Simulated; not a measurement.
# AlO (quartet): the correlation ladder at distance Al1–O2 = 3.946 Å, 6-31G

Aim: climb from Hartree-Fock through coupled cluster and multireference methods for AlO (quartet) at one geometry and basis, and see what each rung misses.

Method: 6-31G, core rule «outside noble gas», up to 6 orbitals frozen; program: unnamed code, Gaussian basis.

To be run: UHF; CCSD(T) on ROHF; CCSD(T) on UHF; BCCD(T) on ROHF; CISD; CCSDT(Q) on ROHF; CCSDT(Q) on UHF; CISDTQ; CCSDTQ on ROHF; CCSDTQ on UHF; CASSCF and MRCISD+Q, 5 electrons in 5 orbitals; CASSCF and NEVPT2, 5 electrons in 5 orbitals; CASSCF and MRCISD+Q, 9 electrons in 8 orbitals; CASSCF and NEVPT2, 9 electrons in 8 orbitals; Full CI.

32 further runs of the same task are left out: 10 for a known fault of the program, 16 that didn't finish, 6 set aside as unsound or not needed.

**1. The system**

The geometry derives from a PBE0/def2-TZVP stationary point (not a proven minimum). One bond is set to the value named and the two fragments are kept rigid.

2 atoms, charge 0, spin multiplicity 4.

Atoms are counted from 1 here; the program's logs count them from 0.

No contacts short enough for the rule that draws bonds.

In the tables R marks a restricted open-shell determinant and U an unrestricted one; 'pair' is the active space of 5 electrons in 5 orbitals; 'valence' is the active space of 9 electrons in 8 orbitals; energies count from the table's Hartree-Fock row.

**2. UHF**

in.yaml reads:

```yaml
crystal:
  periodic: [false, false, false]
  atoms:
    - {symbol: Al, position_ang: [0.000000, 0.000000, 0.000000]}
    - {symbol: O, position_ang: [0.000000, 0.000000, 3.946000]}
basis:
  gaussian: {orbitals: 6-31G}
magnetization: {spin_polarized: true, initial_magnetization: 3}
hamiltonian: {xc: hf}
output: {orbitals: {seedname: orbitals}}
```

Command:

```sh
$ dft run in.yaml --threads 1 --pin off --events-out ev --progress --plain --max-ram 2393MiB
```

Log:

```text
Functional definition: HF
  name "HF"
  cite "Fock, Z. Phys. 61, 126 (1930) doi:10.1007/BF01340294"
  parent pbe
  exchange = exact_x
  correlation = 0
213 factors; integrals over basis functions are off by at most 3.9e-4 eV
mean field evaluation 1: about -8615.7766 eV, gradient 5.8e0 eV
mean field evaluation 2: about -8615.7824 eV, gradient 5.8e0 eV
mean field evaluation 4: about -8616.0862 eV, gradient 7.2e-1 eV
mean field evaluation 8: about -8616.0935 eV, gradient 2.6e-3 eV
mean field evaluation 16: about -8615.9721 eV, gradient 2.8e0 eV
mean field evaluation 32: about -8616.0442 eV, gradient 4.8e-2 eV
mean field evaluation 64: about -8616.0434 eV, gradient 1.1e-1 eV
mean field evaluation 96: about -8616.0628 eV, gradient 4.3e-1 eV
mean field evaluation 128: about -8616.0584 eV, gradient 2.1e0 eV
mean field evaluation 160: about -8616.0530 eV, gradient 8.3e-2 eV
mean field -8616.09347265 eV, -316.6355949220 hartree, gradient 6.1e-6 eV, S^2 3.754313; 6 other end points of the search recorded, 0 dependent functions left out
reference -8616.09347265 eV, -316.6355949220 hartree; 12, 9 occupied and 10, 13 virtual orbitals, 213 factors
Total energy: -8616.09347265 eV, -316.6355949220 hartree
```

It took 0.24 s on 1 thread of Arm Neoverse V2, shared host.

From the report: ⟨S²⟩ of the determinant 3.754 (pure quartet: 3.75).

**3. CCSD(T) on ROHF**

in.yaml reads:

```yaml
crystal:
  periodic: [false, false, false]
  atoms:
    - {symbol: Al, position_ang: [0.000000, 0.000000, 0.000000]}
    - {symbol: O, position_ang: [0.000000, 0.000000, 3.946000]}
basis:
  gaussian: {orbitals: 6-31G}
magnetization: {spin_polarized: false, initial_magnetization: 3}
correlation: {method: ccsd_t, electrons: outside_noble_gas}
output: {forces: true}
```

Launched as before.

Log, shortened:

```text
Functional definition: HF
  name "HF"
  cite "Fock, Z. Phys. 61, 126 (1930) doi:10.1007/BF01340294"
  parent pbe
[...]
213 factors; integrals over basis functions are off by at most 3.9e-4 eV
[...]
mean field -8616.03315904 eV, -316.6333784379 hartree, gradient 1.5e-7 eV, S^2 3.750000; 20 other end points of the search recorded, 0 dependent functions left out
[...]
determinant -8616.03315904 eV, -316.6333784379 hartree, with singles and doubles -8618.47632433 eV, -316.7231631059 hartree
determinant -8616.00176245 eV, -316.6322246341 hartree, with singles and doubles -8618.43533229 eV, -316.7216566762 hartree
determinant -8615.99352424 eV, -316.6319218856 hartree, with singles and doubles -8618.42663135 eV, -316.7213369228 hartree
determinant -8615.95663147 eV, -316.6305661014 hartree, with singles and doubles -8618.38484806 eV, -316.7198014151 hartree
[...]
determinant -8615.93382067 eV, -316.6297278200 hartree, with singles and doubles -8618.37026713 eV, -316.7192655758 hartree
6 core orbitals not correlated: weight in the atoms' cores, before any rotation towards them, 1.000 or more for the frozen orbitals, at most 0.000 for the correlated occupied ones
reference -8616.03315904 eV, -316.6333784379 hartree; 6, 3 occupied and 10, 13 virtual orbitals, 213 factors
second order -1.83159556 eV of doubles, -0.03383716 eV of singles
cycle   1  -2.44361081 eV  change    1.3e-6 eV  update   3.7e-6
[...]
cycle  19  -2.44361047 eV  change  -6.3e-10 eV  update   1.1e-8
perturbative correction -0.01341507 eV, -0.0004929949 hartree
[...]
Total energy: -8618.49018459 eV, -316.7236724612 hartree
Atom 0 at     0.000000     0.000000     0.000000 Å, force     0.000000     0.000000     0.023293 eV/Å
Atom 1 at     0.000000     0.000000     3.946000 Å, force     0.000000    -0.000000    -0.023293 eV/Å
Dipole moment:    -0.000000     0.000000     0.046154 e Å
```

Wall time 1.4 s (1 thread of Arm Neoverse V2, shared host).

From the report: correlation -2.4570 eV; T1 0.011; largest double amplitude 0.11.

**4. CCSD(T) on UHF**

Changes to in.yaml since step 3:

```diff
@@ -7,3 +7,3 @@
   gaussian: {orbitals: 6-31G}
-magnetization: {spin_polarized: false, initial_magnetization: 3}
+magnetization: {spin_polarized: true, initial_magnetization: 3}
 correlation: {method: ccsd_t, electrons: outside_noble_gas}
```

The command is unchanged.

Log, shortened:

```text
Functional definition: HF
  name "HF"
  cite "Fock, Z. Phys. 61, 126 (1930) doi:10.1007/BF01340294"
  parent pbe
[...]
213 factors; integrals over basis functions are off by at most 3.9e-4 eV
[...]
mean field -8616.09347265 eV, -316.6355949220 hartree, gradient 3.1e-6 eV, S^2 3.754313; 21 other end points of the search recorded, 0 dependent functions left out
determinant -8616.09347265 eV, -316.6355949220 hartree, with singles and doubles -8618.47753298 eV, -316.7232075232 hartree
determinant -8616.05930176 eV, -316.6343391649 hartree, with singles and doubles -8618.43656908 eV, -316.7217021276 hartree
determinant -8616.05100946 eV, -316.6340344284 hartree, with singles and doubles -8618.42787808 eV, -316.7213827391 hartree
determinant -8616.01427766 eV, -316.6326845597 hartree, with singles and doubles -8618.38609933 eV, -316.7198473983 hartree
[...]
determinant -8615.99425837 eV, -316.6319488643 hartree, with singles and doubles -8618.37154050 eV, -316.7193123715 hartree
6 core orbitals not correlated: weight in the atoms' cores, before any rotation towards them, 1.000 or more for the frozen orbitals, at most 0.000 for the correlated occupied ones
reference -8616.09347265 eV, -316.6355949220 hartree; 6, 3 occupied and 10, 13 virtual orbitals, 213 factors
second order -1.82599241 eV of doubles, -0.00000000 eV of singles
cycle   1  -2.38452335 eV  change    1.3e-6 eV  update   4.7e-6
[...]
cycle  17  -2.38452295 eV  change   -1.2e-8 eV  update   1.3e-8
perturbative correction -0.01324695 eV, -0.0004868163 hartree
[...]
Total energy: -8618.49124255 eV, -316.7237113406 hartree
Atom 0 at     0.000000     0.000000     0.000000 Å, force    -0.000000     0.000000     0.023292 eV/Å
Atom 1 at     0.000000     0.000000     3.946000 Å, force     0.000000    -0.000000    -0.023293 eV/Å
Dipole moment:    -0.000000     0.000000     0.046140 e Å
```

Run time: 1.5 s. Hardware: 1 thread of Arm Neoverse V2, shared host.

From the report: ⟨S²⟩ of the determinant 3.754 (pure quartet: 3.75); correlation -2.3978 eV; T1 0.007; largest double amplitude 0.11.

**5. BCCD(T) on ROHF**

in.yaml reads:

```yaml
crystal:
  periodic: [false, false, false]
  atoms:
    - {symbol: Al, position_ang: [0.000000, 0.000000, 0.000000]}
    - {symbol: O, position_ang: [0.000000, 0.000000, 3.946000]}
basis:
  gaussian: {orbitals: 6-31G}
magnetization: {spin_polarized: false, initial_magnetization: 3}
correlation: {method: bccd_t, electrons: outside_noble_gas}
```

Same command.

Log, shortened:

```text
Functional definition: HF
  name "HF"
  cite "Fock, Z. Phys. 61, 126 (1930) doi:10.1007/BF01340294"
  parent pbe
[...]
213 factors; integrals over basis functions are off by at most 3.9e-4 eV
[...]
mean field -8616.03315904 eV, -316.6333784379 hartree, gradient 1.5e-7 eV, S^2 3.750000; 20 other end points of the search recorded, 0 dependent functions left out
[...]
determinant -8616.03315904 eV, -316.6333784379 hartree, with singles and doubles -8618.47632433 eV, -316.7231631059 hartree
determinant -8616.00176245 eV, -316.6322246341 hartree, with singles and doubles -8618.43533229 eV, -316.7216566762 hartree
determinant -8615.99352424 eV, -316.6319218856 hartree, with singles and doubles -8618.42663135 eV, -316.7213369228 hartree
determinant -8615.95663147 eV, -316.6305661014 hartree, with singles and doubles -8618.38484806 eV, -316.7198014151 hartree
[...]
determinant -8615.99352424 eV, -316.6319218856 hartree, with singles and doubles -8618.42682915 eV, -316.7213441917 hartree
determinant -8615.95663147 eV, -316.6305661014 hartree, with singles and doubles -8618.38512602 eV, -316.7198116298 hartree
determinant -8615.93382067 eV, -316.6297278200 hartree, with singles and doubles -8618.37026713 eV, -316.7192655758 hartree
6 core orbitals not correlated: weight in the atoms' cores, before any rotation towards them, 1.000 or more for the frozen orbitals, at most 0.000 for the correlated occupied ones
reference -8616.03315904 eV, -316.6333784379 hartree; 6, 3 occupied and 10, 13 virtual orbitals, 213 factors
second order -1.83159556 eV of doubles, -0.03383716 eV of singles
cycle   1  -2.44280838 eV  change    8.0e-4 eV  update   2.9e-3
[...]
cycle   7  -2.44143367 eV  change    2.2e-6 eV  update   1.1e-5
perturbative correction -0.01547983 eV, -0.0005688733 hartree
Total energy: -8618.49007255 eV, -316.7236683438 hartree
```

Run time: 1.4 s. Hardware: 1 thread of Arm Neoverse V2, shared host.

From the report: correlation -2.4569 eV; largest double amplitude 0.11.

**6. CISD**

Changes to in.yaml since step 5:

```diff
@@ -8,2 +8,2 @@
 magnetization: {spin_polarized: false, initial_magnetization: 3}
-correlation: {method: bccd_t, electrons: outside_noble_gas}
+correlation: {active_space: {ras: {orbitals: [3, 3, 10], electrons: 9, max_holes: 2, max_particles: 2}, fixed_orbitals: true}}
```

Launched as before.

Log, shortened:

```text
Functional definition: HF
  name "HF"
  cite "Fock, Z. Phys. 61, 126 (1930) doi:10.1007/BF01340294"
  parent pbe
[...]
213 factors; integrals over basis functions are off by at most 3.9e-4 eV
[...]
mean field -8616.03315904 eV, -316.6333784379 hartree, gradient 1.5e-7 eV, S^2 3.750000; 18 other end points of the search recorded, 0 dependent functions left out
reference -8616.03315904 eV, -316.6333784379 hartree; 12, 9 occupied and 10, 13 virtual orbitals, 213 factors
state -8618.36931687 eV, -316.7192306543 hartree
Total energy: -8618.36931687 eV, -316.7192306543 hartree
```

It took 0.84 s on 1 thread of Arm Neoverse V2, shared host.

From the report: 3,223 determinants.

**7. CCSDT(Q) on ROHF**

Changes to in.yaml since step 6:

```diff
@@ -8,2 +8,2 @@
 magnetization: {spin_polarized: false, initial_magnetization: 3}
-correlation: {active_space: {ras: {orbitals: [3, 3, 10], electrons: 9, max_holes: 2, max_particles: 2}, fixed_orbitals: true}}
+correlation: {method: ccsdt_q, electrons: outside_noble_gas}
```

Launched as before.

Log, shortened:

```text
Functional definition: HF
  name "HF"
  cite "Fock, Z. Phys. 61, 126 (1930) doi:10.1007/BF01340294"
  parent pbe
[...]
366 factors; integrals over basis functions are off by at most 3.3e-8 eV
[...]
mean field -8616.03322433 eV, -316.6333808372 hartree, gradient 2.5e-9 eV, S^2 3.750000; 20 other end points of the search recorded, 0 dependent functions left out
[...]
determinant -8616.03322433 eV, -316.6333808372 hartree, with singles and doubles -8618.47642934 eV, -316.7231669652 hartree
determinant -8616.00181861 eV, -316.6322266980 hartree, with singles and doubles -8618.43542859 eV, -316.7216602152 hartree
determinant -8615.99358073 eV, -316.6319239615 hartree, with singles and doubles -8618.42672792 eV, -316.7213404717 hartree
determinant -8615.95677356 eV, -316.6305713229 hartree, with singles and doubles -8618.38503370 eV, -316.7198082374 hartree
[...]
determinant -8615.99358073 eV, -316.6319239615 hartree, with singles and doubles -8618.42692592 eV, -316.7213477480 hartree
determinant -8615.95677356 eV, -316.6305713229 hartree, with singles and doubles -8618.38531183 eV, -316.7198184585 hartree
determinant -8615.93397670 eV, -316.6297335538 hartree, with singles and doubles -8618.37046361 eV, -316.7192727963 hartree
[...]
6 core orbitals not correlated: weight in the atoms' cores, before any rotation towards them, 1.000 or more for the frozen orbitals, at most 0.000 for the correlated occupied ones
reference -8616.03322433 eV, -316.6333808372 hartree; 6, 3 occupied and 10, 13 virtual orbitals, 366 factors
second order -1.83164647 eV of doubles, -0.03383616 eV of singles
cycle   1  -2.23684925 eV  change   -3.7e-1 eV  update   6.2e-2
[...]
cycle  53  -2.46267012 eV  change   -2.7e-7 eV  update   4.9e-7
perturbative correction -0.00087835 eV, -0.0000322787 hartree
Total energy: -8618.49677281 eV, -316.7239145737 hartree
```

Wall time 3.6 s (1 thread of Arm Neoverse V2, shared host).

From the report: correlation -2.4635 eV; T1 0.011; largest double amplitude 0.13.

**8. CCSDT(Q) on UHF**

Changes to in.yaml since step 7:

```diff
@@ -7,3 +7,3 @@
   gaussian: {orbitals: 6-31G}
-magnetization: {spin_polarized: false, initial_magnetization: 3}
+magnetization: {spin_polarized: true, initial_magnetization: 3}
 correlation: {method: ccsdt_q, electrons: outside_noble_gas}
```

Same command.

Log, shortened:

```text
Functional definition: HF
  name "HF"
  cite "Fock, Z. Phys. 61, 126 (1930) doi:10.1007/BF01340294"
  parent pbe
[...]
366 factors; integrals over basis functions are off by at most 3.3e-8 eV
[...]
mean field -8616.09353600 eV, -316.6355972502 hartree, gradient 3.1e-6 eV, S^2 3.754313; 21 other end points of the search recorded, 0 dependent functions left out
determinant -8616.09353600 eV, -316.6355972502 hartree, with singles and doubles -8618.47763838 eV, -316.7232113963 hartree
determinant -8616.05935653 eV, -316.6343411777 hartree, with singles and doubles -8618.43666567 eV, -316.7217056771 hartree
determinant -8616.05106442 eV, -316.6340364483 hartree, with singles and doubles -8618.42797457 eV, -316.7213862852 hartree
determinant -8616.01441506 eV, -316.6326896091 hartree, with singles and doubles -8618.38628504 eV, -316.7198542232 hartree
[...]
determinant -8616.05106442 eV, -316.6340364483 hartree, with singles and doubles -8618.42818870 eV, -316.7213941542 hartree
determinant -8616.01441506 eV, -316.6326896091 hartree, with singles and doubles -8618.38657875 eV, -316.7198650168 hartree
determinant -8615.99440735 eV, -316.6319543393 hartree, with singles and doubles -8618.37173709 eV, -316.7193195957 hartree
6 core orbitals not correlated: weight in the atoms' cores, before any rotation towards them, 1.000 or more for the frozen orbitals, at most 0.000 for the correlated occupied ones
reference -8616.09353600 eV, -316.6355972502 hartree; 6, 3 occupied and 10, 13 virtual orbitals, 366 factors
second order -1.82604325 eV of doubles, -0.00000000 eV of singles
cycle   1  -2.18127105 eV  change   -3.6e-1 eV  update   6.1e-2
[...]
cycle  50  -2.40339824 eV  change   -2.6e-7 eV  update   6.4e-7
perturbative correction -0.00091994 eV, -0.0000338071 hartree
Total energy: -8618.49785418 eV, -316.7239543135 hartree
```

Wall time 3.4 s (1 thread of Arm Neoverse V2, shared host).

From the report: ⟨S²⟩ of the determinant 3.754 (pure quartet: 3.75); correlation -2.4043 eV; T1 0.006; largest double amplitude 0.13.

**9. CISDTQ**

in.yaml reads:

```yaml
crystal:
  periodic: [false, false, false]
  atoms:
    - {symbol: Al, position_ang: [0.000000, 0.000000, 0.000000]}
    - {symbol: O, position_ang: [0.000000, 0.000000, 3.946000]}
basis:
  gaussian: {orbitals: 6-31G}
magnetization: {spin_polarized: false, initial_magnetization: 3}
correlation: {active_space: {ras: {orbitals: [3, 3, 10], electrons: 9, max_holes: 4, max_particles: 4}, fixed_orbitals: true}}
```

Launched as before.

Log, shortened:

```text
Functional definition: HF
  name "HF"
  cite "Fock, Z. Phys. 61, 126 (1930) doi:10.1007/BF01340294"
  parent pbe
[...]
213 factors; integrals over basis functions are off by at most 3.9e-4 eV
[...]
mean field -8616.03315904 eV, -316.6333784379 hartree, gradient 1.5e-7 eV, S^2 3.750000; 18 other end points of the search recorded, 0 dependent functions left out
reference -8616.03315904 eV, -316.6333784379 hartree; 12, 9 occupied and 10, 13 virtual orbitals, 213 factors
state -8618.49314428 eV, -316.7237812279 hartree
Total energy: -8618.49314428 eV, -316.7237812279 hartree
```

It took 8 s on 1 thread of Arm Neoverse V2, shared host.

From the report: 181,242 determinants.

**10. CCSDTQ on ROHF**

Changes to in.yaml since step 9:

```diff
@@ -8,2 +8,2 @@
 magnetization: {spin_polarized: false, initial_magnetization: 3}
-correlation: {active_space: {ras: {orbitals: [3, 3, 10], electrons: 9, max_holes: 4, max_particles: 4}, fixed_orbitals: true}}
+correlation: {method: ccsdtq, electrons: outside_noble_gas}
```

Launched as before.

Log, shortened:

```text
Functional definition: HF
  name "HF"
  cite "Fock, Z. Phys. 61, 126 (1930) doi:10.1007/BF01340294"
  parent pbe
[...]
366 factors; integrals over basis functions are off by at most 3.3e-8 eV
[...]
mean field -8616.03322433 eV, -316.6333808372 hartree, gradient 2.5e-9 eV, S^2 3.750000; 20 other end points of the search recorded, 0 dependent functions left out
[...]
determinant -8616.03322433 eV, -316.6333808372 hartree, with singles and doubles -8618.47642934 eV, -316.7231669652 hartree
determinant -8616.00181861 eV, -316.6322266980 hartree, with singles and doubles -8618.43542859 eV, -316.7216602152 hartree
determinant -8615.99358073 eV, -316.6319239615 hartree, with singles and doubles -8618.42672792 eV, -316.7213404717 hartree
determinant -8615.95677356 eV, -316.6305713229 hartree, with singles and doubles -8618.38503370 eV, -316.7198082374 hartree
[...]
determinant -8616.00181861 eV, -316.6322266980 hartree, with singles and doubles -8618.43553564 eV, -316.7216641494 hartree
determinant -8615.99358073 eV, -316.6319239615 hartree, with singles and doubles -8618.42692592 eV, -316.7213477480 hartree
determinant -8615.95677356 eV, -316.6305713229 hartree, with singles and doubles -8618.38531183 eV, -316.7198184585 hartree
determinant -8615.93397670 eV, -316.6297335538 hartree, with singles and doubles -8618.37046361 eV, -316.7192727963 hartree
[...]
6 core orbitals not correlated: weight in the atoms' cores, before any rotation towards them, 1.000 or more for the frozen orbitals, at most 0.000 for the correlated occupied ones
reference -8616.03322433 eV, -316.6333808372 hartree; 6, 3 occupied and 10, 13 virtual orbitals, 366 factors
second order -1.83164647 eV of doubles, -0.03383616 eV of singles
cycle   1  -2.23684925 eV  change   -3.7e-1 eV  update   6.2e-2
[...]
cycle  88  -2.46397057 eV  change  -1.2e-10 eV  update   8.0e-7
Total energy: -8618.49719491 eV, -316.7239300856 hartree
```

It took 64 s on 1 thread of Arm Neoverse V2, shared host; peak memory 0.25 GiB.

From the report: correlation -2.4640 eV; T1 0.011; largest double amplitude 0.17.

**11. CCSDTQ on UHF**

Changes to in.yaml since step 10:

```diff
@@ -7,3 +7,3 @@
   gaussian: {orbitals: 6-31G}
-magnetization: {spin_polarized: false, initial_magnetization: 3}
+magnetization: {spin_polarized: true, initial_magnetization: 3}
 correlation: {method: ccsdtq, electrons: outside_noble_gas}
```

Launched as before.

Log, shortened:

```text
Functional definition: HF
  name "HF"
  cite "Fock, Z. Phys. 61, 126 (1930) doi:10.1007/BF01340294"
  parent pbe
[...]
366 factors; integrals over basis functions are off by at most 3.3e-8 eV
[...]
mean field -8616.09353600 eV, -316.6355972502 hartree, gradient 3.1e-6 eV, S^2 3.754313; 21 other end points of the search recorded, 0 dependent functions left out
determinant -8616.09353600 eV, -316.6355972502 hartree, with singles and doubles -8618.47763838 eV, -316.7232113963 hartree
determinant -8616.05935653 eV, -316.6343411777 hartree, with singles and doubles -8618.43666567 eV, -316.7217056771 hartree
determinant -8616.05106442 eV, -316.6340364483 hartree, with singles and doubles -8618.42797457 eV, -316.7213862852 hartree
determinant -8616.01441506 eV, -316.6326896091 hartree, with singles and doubles -8618.38628504 eV, -316.7198542232 hartree
[...]
determinant -8616.05935653 eV, -316.6343411777 hartree, with singles and doubles -8618.43679373 eV, -316.7217103834 hartree
determinant -8616.05106442 eV, -316.6340364483 hartree, with singles and doubles -8618.42818870 eV, -316.7213941542 hartree
determinant -8616.01441506 eV, -316.6326896091 hartree, with singles and doubles -8618.38657875 eV, -316.7198650168 hartree
determinant -8615.99440735 eV, -316.6319543393 hartree, with singles and doubles -8618.37173709 eV, -316.7193195957 hartree
6 core orbitals not correlated: weight in the atoms' cores, before any rotation towards them, 1.000 or more for the frozen orbitals, at most 0.000 for the correlated occupied ones
reference -8616.09353600 eV, -316.6355972502 hartree; 6, 3 occupied and 10, 13 virtual orbitals, 366 factors
second order -1.82604325 eV of doubles, -0.00000000 eV of singles
cycle   1  -2.18127105 eV  change   -3.6e-1 eV  update   6.1e-2
[...]
cycle  57  -2.40470587 eV  change    7.7e-9 eV  update   5.5e-7
Total energy: -8618.49824187 eV, -316.7239685609 hartree
```

It took 53 s on 1 thread of Arm Neoverse V2, shared host.

From the report: ⟨S²⟩ of the determinant 3.754 (pure quartet: 3.75); correlation -2.4047 eV; T1 0.006; largest double amplitude 0.17.

(Continued in part 2 of 2.)
